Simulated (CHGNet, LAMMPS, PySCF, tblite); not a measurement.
# Rock-salt LiF, cohesive energy

Reference value: 4.46 eV/atom (measured, static lattice: zero-point vibration energy added; as tabulated in Mejia-Rodriguez and Trickey (2018), arXiv:1807.09216).

What do EIM, GFN1-xTB, CHGNet 0.3.0, PBE, Hartree–Fock, MP2, CCSD(T) give, and how far is each from the reference?


| level (code) | value (eV/atom) | cell (Å³/atom) | error (eV/atom) |
|---|---|---|---|
| EIM (LAMMPS) | 4.43 | 8.11 | -0.03 |
| GFN1-xTB (tblite) | 4.18 | 8.91 | -0.28 |
| CHGNet 0.3.0 | 4.14 | 8.56 | -0.32 |
| PBE (PySCF) | 4.32 ± 0.04 | 8.40 | -0.14 |
| Hartree–Fock (PySCF) | 3.38 ± 0.05 | 7.89 | -1.08 |
| MP2 (PySCF) | 4.58 ± 0.1 | 8.20 | +0.12 |
| CCSD(T) (PySCF) | 4.47 ± 0.1 | 8.08 | +0.01 |

Leaving aside EIM (such potentials are often fitted to it), GFN1-xTB (doubt noted below), CHGNet 0.3.0 (doubt noted below): Of the ranked levels CCSD(T) (+0.01 eV/atom) comes nearest by its printed value, but the bars of MP2 and CCSD(T) are about as wide as their leads and lags, so the order of PBE, MP2 and CCSD(T) isn't settled. Farthest off among them: Hartree–Fock (-1.08 eV/atom). Within 0.5 eV/atom: PBE, MP2, CCSD(T).

A ± on a computed value is a rough bar: the spread of its extrapolation, a floor set from checks against published values, or a statistical error. GFN1-xTB: the free atoms are run in the same model without spin. GFN1-xTB: the method was fitted mainly to molecules. GFN1-xTB: the run uses a supercell at the zone centre in place of a k mesh. CHGNet 0.3.0: free atoms can lie outside what these potentials were trained on. CHGNet 0.3.0: the energies of CHGNet 0.3.0 can hold anion corrections fitted to measured formation enthalpies. Each level is taken at its own relaxed cell.

Empirical potentials (EIM) are fitted to chosen data: where that held the value shown, agreement is built in, and what lay outside the fit can be far off. Machine-learned potentials (CHGNet 0.3.0) are trained on DFT data: a solid inside that data is no test of them.

Differences are worked out from the printed values.
